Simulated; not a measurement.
**Ru: computed property card**

Ru:
```
CELL_PARAMETERS angstrom
      2.69041     0.00000     0.00000
     -1.34520     2.32996     0.00000
      0.00000     0.00000     4.25073
ATOMIC_POSITIONS crystal
  Ru 0.33333 0.66667 0.75000
  Ru 0.66667 0.33333 0.25000
```

Space group P6_3/mmc (No. 194), hcp (Mg type); conventional cell a = 2.6904 Å, b = 2.6904 Å, c = 4.2507 Å, α = 90.00°, β = 90.00°, γ = 120.00°.

Method: the unnamed program at the PBEsol level (PAW). Geometry: relaxed at this level of theory. Other levels are named where they apply.

Cell and energy:

| Item | Value |
|---|---|
| Volume per atom | 13.32 Å³ |
| Density | 12.60 g/cm³ |

Electronic structure:

| Property | Result |
|---|---|
| Electronic character | metallic (no gap) |
| Density of states at the Fermi level | 0.79 states/eV per atom (mean over ±0.08 eV) |

Mechanics:

| Property | Result |
|---|---|
| Bulk modulus (Birch–Murnaghan fit) | 346 GPa |
| Pressure derivative B′ | 4.8 |
| Elastic constants (relaxed ions, GPa) | C11 = 629, C12 = 203, C13 = 188, C33 = 706, C44 = 205 |
| Mechanical stability | stable (all eigenvalues of C positive) |
| Hill bulk and shear moduli | 347 and 216 GPa |
| Young's modulus | 537 GPa |
| Poisson's ratio | 0.24 |
| Debye temperature from the elastic constants | 577 K |

Measured values beside these (the calculation is for a static lattice, so differences also hold thermal and zero-point effects unless the basis says static lattice):

```tsv
quantity	measured	PBEsol	basis and source
V (Å³/atom)	13.45	13.32	static lattice; 0 K; as given in K. Lejaeghere, V. Van Speybroeck, G. Van Oost et al., Critical reviews in solid state and materials sciences (2013), arXiv:1204.2733
B₀ (GPa)	318	346	static lattice; 0 K; zero-point energy and finite temperature contributions removed; as given in Vázquez-Parga, Fernández-Martínez, Viñes, J. Chem. Theory Comput. (2023), doi:10.1021/acs.jctc.3c00612
C11 (GPa)	563	629	temperature not stated; as given in Michael J. Mehl, Dimitrios A. Papaconstantopoulos, Physical review. B, Condensed matter (1996), arXiv:mtrl-th/9602003
C12 (GPa)	188	203	temperature not stated; as given in Michael J. Mehl, Dimitrios A. Papaconstantopoulos, Physical review. B, Condensed matter (1996), arXiv:mtrl-th/9602003
C13 (GPa)	168	188	temperature not stated; as given in Michael J. Mehl, Dimitrios A. Papaconstantopoulos, Physical review. B, Condensed matter (1996), arXiv:mtrl-th/9602003
C33 (GPa)	624	706	temperature not stated; as given in Michael J. Mehl, Dimitrios A. Papaconstantopoulos, Physical review. B, Condensed matter (1996), arXiv:mtrl-th/9602003
C44 (GPa)	181	205	temperature not stated; as given in Michael J. Mehl, Dimitrios A. Papaconstantopoulos, Physical review. B, Condensed matter (1996), arXiv:mtrl-th/9602003
```

Symmetry was held in the PBEsol relaxation. The run is not spin-polarised. As this level gives no gap, shear constants depend on the k-mesh and smearing (Fermi–Dirac, 0.1 eV here). Axis ratios of metals converge slowly with the k-mesh, so a and c are less sure than the volume. Scalar-relativistic: spin–orbit coupling is off unless named, which matters more the heavier the elements.

Potentials: the later of the program's two PAW sets.
